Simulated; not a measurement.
# CHN (triplet): one geometry, many settings

Aim: run CHN (triplet) at one geometry under a spread of methods and options, and see what each costs and gives.

The runs use an electronic-structure code, Gaussian basis; the settings change from run to run.

6 further runs of the same task are left out: 2 that didn't finish, 4 set aside as unsound or not needed.

## (1) The geometry

The geometry is a PBE0/def2-TZVP stationary point (not a proven minimum) of the parent state, kept for this charge and spin.

3 atoms, charge 0, spin multiplicity 3.

Atoms are counted from 1 here; the program's logs count them from 0.

Bond lengths: N1–C2 1.163 Å, N1–H3 0.997 Å. Angles: C2–N1–H3 180.0°.

## (2) CCSDT(Q) on UHF/6-31G

Contents of in.yaml:

```yaml
crystal:
  periodic: [false, false, false]
  atoms:
    - {symbol: N, position_ang: [0.000000, 0.000000, 0.055493]}
    - {symbol: C, position_ang: [0.000000, 0.000000, -1.107975]}
    - {symbol: H, position_ang: [0.000000, 0.000000, 1.052482]}
basis:
  gaussian: {orbitals: 6-31G}
magnetization: {spin_polarized: true, initial_magnetization: 2}
correlation: {method: ccsdt_q, electrons: outside_noble_gas}
accuracy: high
output: {forces: true}
```

Command:

```console
> dft run in.yaml --threads 1 --pin off --events-out ev --progress --plain --max-ram 2393MiB
```

The log of the run (excerpt; [...] marks lines left out):

```text
Functional definition: HF
  name "HF"
  cite "Fock, Z. Phys. 61, 126 (1930) doi:10.1007/BF01340294"
  parent pbe
[...]
462 factors; integrals over basis functions are off by at most 2.5e-9 eV
[...]
mean field -2520.62721123 eV, -92.6313414701 hartree, gradient 2.8e-8 eV, S^2 2.165969; 4 other end points of the search recorded, 0 dependent functions left out
determinant -2520.62721123 eV, -92.6313414701 hartree, with singles and doubles -2525.12276743 eV, -92.7965501134 hartree
determinant -2519.14003200 eV, -92.5766886416 hartree, with singles and doubles -2523.10888713 eV, -92.7225413774 hartree
determinant -2518.42385680 eV, -92.5503696882 hartree, with singles and doubles -2522.30161495 eV, -92.6928746720 hartree
2 core orbitals not correlated: weight in the atoms' cores, before any rotation towards them, 1.000 or more for the frozen orbitals, at most 0.000 for the correlated occupied ones
reference -2520.62721123 eV, -92.6313414701 hartree; 6, 4 occupied and 12, 14 virtual orbitals, 462 factors
second order -3.88421504 eV of doubles, -0.00000000 eV of singles
cycle   1  -4.08981802 eV  change   -2.1e-1 eV  update   7.5e-2
[...]
cycle  29  -4.63010372 eV  change  -7.6e-10 eV  update  4.5e-10
perturbative correction -0.01564056 eV, -0.0005747799 hartree
[...]
Total energy: -2525.27295551 eV, -92.8020694235 hartree
Atom 0 at     0.000000     0.000000     0.055493 Å, force     0.000000     0.000000     9.869899 eV/Å
Atom 1 at     0.000000     0.000000    -1.107975 Å, force    -0.000000    -0.000000    -9.660196 eV/Å
Atom 2 at     0.000000     0.000000     1.052482 Å, force    -0.000000    -0.000000    -0.209703 eV/Å
Dipole moment:    -0.000000     0.000000     0.232225 e Å
```

Run time: 15 s. Hardware: 1 thread of Arm Neoverse V1, shared host.

From the report: ⟨S²⟩ of the determinant 2.166 (pure triplet: 2.00); correlation -4.6457 eV; T1 0.039; largest double amplitude 0.13.

## (3) CCSD on UHF/6-31G

in.yaml, as its differences from that of step 2:

```diff
@@ -9,4 +9,4 @@
 magnetization: {spin_polarized: true, initial_magnetization: 2}
-correlation: {method: ccsdt_q, electrons: outside_noble_gas}
-accuracy: high
+correlation: {method: ccsd, electrons: all}
+scf: {lower_state_search: off}
 output: {forces: true}
```

The command is unchanged.

The log of the run (excerpt; [...] marks lines left out):

```text
Functional definition: HF
  name "HF"
  cite "Fock, Z. Phys. 61, 126 (1930) doi:10.1007/BF01340294"
  parent pbe
[...]
291 factors; integrals over basis functions are off by at most 2.0e-4 eV
[...]
mean field -2520.62703862 eV, -92.6313351270 hartree, gradient 1.5e-6 eV, S^2 2.165973; 0 other end points of the search recorded, 0 dependent functions left out
reference -2520.62703862 eV, -92.6313351270 hartree; 8, 6 occupied and 12, 14 virtual orbitals, 291 factors
second order -3.94563283 eV of doubles, -0.00000000 eV of singles
cycle   1  -4.14698550 eV  change   -2.0e-1 eV  update   7.1e-2
[...]
cycle  13  -4.55903831 eV  change    5.2e-6 eV  update   1.2e-6
[...]
Total energy: -2525.18607693 eV, -92.7988766947 hartree
Atom 0 at     0.000000     0.000000     0.055493 Å, force     0.000000     0.000000     9.612175 eV/Å
Atom 1 at     0.000000     0.000000    -1.107975 Å, force     0.000000     0.000000    -9.337807 eV/Å
Atom 2 at     0.000000     0.000000     1.052482 Å, force     0.000000     0.000000    -0.274368 eV/Å
Dipole moment:     0.000000    -0.000000     0.231165 e Å
Checks for a lower state left out: starts, cluster_reference, orbital_swaps, neighbouring_geometries, increment
```

It took 0.51 s on 1 thread of Arm Neoverse V1, shared host.

From the report: ⟨S²⟩ of the determinant 2.166 (pure triplet: 2.00); correlation -4.5590 eV; T1 0.033; largest double amplitude 0.12.

## (4) CCSD(T) on UHF/def2-mTZVP

in.yaml, as its differences from that of step 3:

```diff
@@ -7,6 +7,5 @@
 basis:
-  gaussian: {orbitals: 6-31G}
+  gaussian: {orbitals: def2-mTZVP}
 magnetization: {spin_polarized: true, initial_magnetization: 2}
-correlation: {method: ccsd, electrons: all}
-scf: {lower_state_search: off}
-output: {forces: true}
+correlation: {method: ccsd_t, electrons: valence}
+accuracy: high
```

The command is unchanged.

The log of the run (excerpt; [...] marks lines left out):

```text
Functional definition: HF
  name "HF"
  cite "Fock, Z. Phys. 61, 126 (1930) doi:10.1007/BF01340294"
  parent pbe
[...]
700 factors; integrals over basis functions are off by at most 3.6e-9 eV
[...]
mean field -2522.39077003 eV, -92.6961510608 hartree, gradient 9.1e-9 eV, S^2 2.127664; 10 other end points of the search recorded, 0 dependent functions left out
determinant -2522.39077003 eV, -92.6961510608 hartree, with singles and doubles -2529.41147313 eV, -92.9541571409 hartree
determinant -2521.23319939 eV, -92.6536111244 hartree, with singles and doubles -2527.90161352 eV, -92.8986708235 hartree
determinant -2520.46073442 eV, -92.6252235603 hartree, with singles and doubles -2527.14393365 eV, -92.8708266021 hartree
determinant -2519.18419562 eV, -92.5783116246 hartree, with singles and doubles -2526.59431332 eV, -92.8506284273 hartree
2 core orbitals not correlated: weight in the atoms' cores, before any rotation towards them, 1.000 or more for the frozen orbitals, at most 0.000 for the correlated occupied ones
reference -2522.39077003 eV, -92.6961510608 hartree; 6, 4 occupied and 33, 35 virtual orbitals, 700 factors
second order -6.48480227 eV of doubles, -0.00000000 eV of singles
cycle   1  -7.01730528 eV  change   -1.8e-1 eV  update   1.8e-2
[...]
cycle  23  -7.04466559 eV  change   3.0e-10 eV  update  5.3e-10
perturbative correction -0.26359016 eV, -0.0096867596 hartree
Total energy: -2529.69902578 eV, -92.9647245058 hartree
```

Wall time 4 s (1 thread of Arm Neoverse V1, shared host).

From the report: ⟨S²⟩ of the determinant 2.128 (pure triplet: 2.00); correlation -7.3083 eV; T1 0.035; largest double amplitude 0.08.

## (5) CCSDT(Q)/6-31G

in.yaml, as its differences from that of step 4:

```diff
@@ -7,5 +7,7 @@
 basis:
-  gaussian: {orbitals: def2-mTZVP}
+  gaussian: {orbitals: 6-31G}
 magnetization: {spin_polarized: true, initial_magnetization: 2}
-correlation: {method: ccsd_t, electrons: valence}
-accuracy: high
+hamiltonian: {xc: {name: PBE0}}
+correlation: {method: ccsdt_q, electrons: outside_noble_gas}
+scf: {omitted_lower_state_checks: [cluster_reference]}
+output: {forces: true}
```

Same command.

The log of the run (excerpt; [...] marks lines left out):

```text
Functional definition: PBE0
  name "PBE0"
  cite "Adamo & Barone, J. Chem. Phys. 110, 6158 (1999) doi:10.1063/1.478522"
  cite "Perdew, Burke & Ernzerhof, Phys. Rev. Lett. 77, 3865 (1996) doi:10.1103/PhysRevLett.77.3865"
  parent pbe
[...]
452 factors; integrals over basis functions are off by at most 1.1e-7 eV
[...]
mean field -2531.75083660 eV, -93.0401271625 hartree, gradient 4.3e-6 eV, S^2 2.021260; 1 other end points of the search recorded, 0 dependent functions left out
2 core orbitals not correlated: weight in the atoms' cores, before any rotation towards them, 1.000 or more for the frozen orbitals, at most 0.000 for the correlated occupied ones
reference -2520.35981524 eV, -92.6215148488 hartree; 6, 4 occupied and 12, 14 virtual orbitals, 452 factors
second order -4.37789600 eV of doubles, -0.11852490 eV of singles
cycle   1  -4.48550126 eV  change    5.4e-3 eV  update   6.7e-2
[...]
cycle  16  -4.87513719 eV  change    2.6e-7 eV  update   4.8e-7
perturbative correction -0.01794321 eV, -0.0006594007 hartree
[...]
Total energy: -2525.25289564 eV, -92.8013322369 hartree
Atom 0 at     0.000000     0.000000     0.055493 Å, force     0.000000     0.000000     9.868291 eV/Å
Atom 1 at     0.000000     0.000000    -1.107975 Å, force     0.000000     0.000000    -9.659849 eV/Å
Atom 2 at     0.000000     0.000000     1.052482 Å, force    -0.000000    -0.000000    -0.208442 eV/Å
Dipole moment:    -0.000000     0.000000     0.232729 e Å
Checks for a lower state left out: cluster_reference
```

Wall time 14 s (1 thread of Arm Neoverse V1, shared host).

From the report: ⟨S²⟩ of the determinant 2.021 (pure triplet: 2.00); correlation -4.8931 eV; T1 0.009; largest double amplitude 0.12. The orbitals are Kohn-Sham ones, so correlation energy and T1 don't compare with those on Hartree-Fock orbitals.

## (6) NEVPT4(SD)(2,8)/6-31G

Contents of in.yaml:

```yaml
crystal:
  periodic: [false, false, false]
  atoms:
    - {symbol: N, position_ang: [0.000000, 0.000000, 0.055493]}
    - {symbol: C, position_ang: [0.000000, 0.000000, -1.107975]}
    - {symbol: H, position_ang: [0.000000, 0.000000, 1.052482]}
basis:
  gaussian: {orbitals: 6-31G}
magnetization: {spin_polarized: false, initial_magnetization: 2}
correlation: {method: fic_nevpt4_sd, electrons: outside_noble_gas, active_space: {window: {electrons: 2, orbitals: 8}, states: [{multiplicity: 3, weights: [1, 1, 0.5]}]}}
```

Launched as before.

The log of the run (excerpt; [...] marks lines left out):

```text
Functional definition: HF
  name "HF"
  cite "Fock, Z. Phys. 61, 126 (1930) doi:10.1007/BF01340294"
  parent pbe
[...]
452 factors; integrals over basis functions are off by at most 1.1e-7 eV
[...]
mean field -2520.32844989 eV, -92.6203621934 hartree, gradient 6.6e-7 eV, S^2 2.000000; 8 other end points of the search recorded, 0 dependent functions left out
reference -2520.32844989 eV, -92.6203621934 hartree; 8, 6 occupied and 12, 14 virtual orbitals, 452 factors
state -2520.23550257 eV, -92.6169464424 hartree
state -2520.23550257 eV, -92.6169464424 hartree
state -2514.94515328 eV, -92.4225296920 hartree
state -2520.23550257 eV, -92.6169464424 hartree; corrected -2524.98263203 eV, -92.7914002326 hartree
state -2520.23550257 eV, -92.6169464424 hartree; corrected -2524.98263203 eV, -92.7914002326 hartree
state -2514.94515328 eV, -92.4225296920 hartree; corrected -2521.75119981 eV, -92.6726472888 hartree
state -2518.97870627 eV, -92.5707600304 hartree
state -2518.30869691 eV, -92.5461376404 hartree
state -2514.60585063 eV, -92.4100605494 hartree
state -2518.97870627 eV, -92.5707600304 hartree; corrected -2522.95221021 eV, -92.7167836068 hartree
state -2518.30869691 eV, -92.5461376404 hartree; corrected -2522.16638616 eV, -92.6879051056 hartree
state -2514.60585063 eV, -92.4100605494 hartree; corrected -2519.91888657 eV, -92.6053110190 hartree
state -2520.23550257 eV, -92.6169464424 hartree; corrected -2524.98263203 eV, -92.7914002326 hartree
state -2520.23550257 eV, -92.6169464424 hartree; corrected -2524.98263203 eV, -92.7914002326 hartree
state -2514.94515328 eV, -92.4225296920 hartree; corrected -2521.75119981 eV, -92.6726472888 hartree
Total energy: -2524.33634559 eV, -92.7676496438 hartree
```

It took 6 s on 1 thread of Arm Neoverse V1, shared host.

From the report: 16 determinants; active occupations (of the averaged states) 1.00, 0.40, 0.40, 0.20, 0.00, 0.00, 0.00, 0.00.

## (7) The runs in one table

Where basis and cores are those of an earlier UCCSDTQ/6-31G run (-2525.2713 eV), and the state is the same kind, the miss against it is given.

```
                                         level         correlated  functions  energy (eV)  from UCCSDTQ (meV)    time
                         CCSDT(Q) on UHF/6-31G  outside noble gas         20   -2525.2730                -1.6    15 s
                             CCSD on UHF/6-31G                all         20   -2525.1861                      0.51 s
                     CCSD(T) on UHF/def2-mTZVP            valence         41   -2529.6990                         4 s
             CCSDT(Q)/6-31G (on PBE0 orbitals)  outside noble gas         20   -2525.2529                18.4    14 s
NEVPT4(SD)(2,8)/6-31G (mean of several states)  outside noble gas         20   -2524.3363                         6 s
```

## (8) Summary of results

```
quantity                        value
    runs                            5
quickest    CCSD on UHF/6-31G, 0.51 s
 slowest  CCSDT(Q) on UHF/6-31G, 15 s
```

Total energies in different bases, with other cores or another treatment of relativity can't be set against each other. CCSDT(Q) on UHF/6-31G took 29 times as long as CCSD on UHF/6-31G; the jobs differ in more than the method. Among the correlated runs with a miss given, it spans -2 to +18 meV. Cores frozen from Kohn-Sham orbitals shift the total energy.
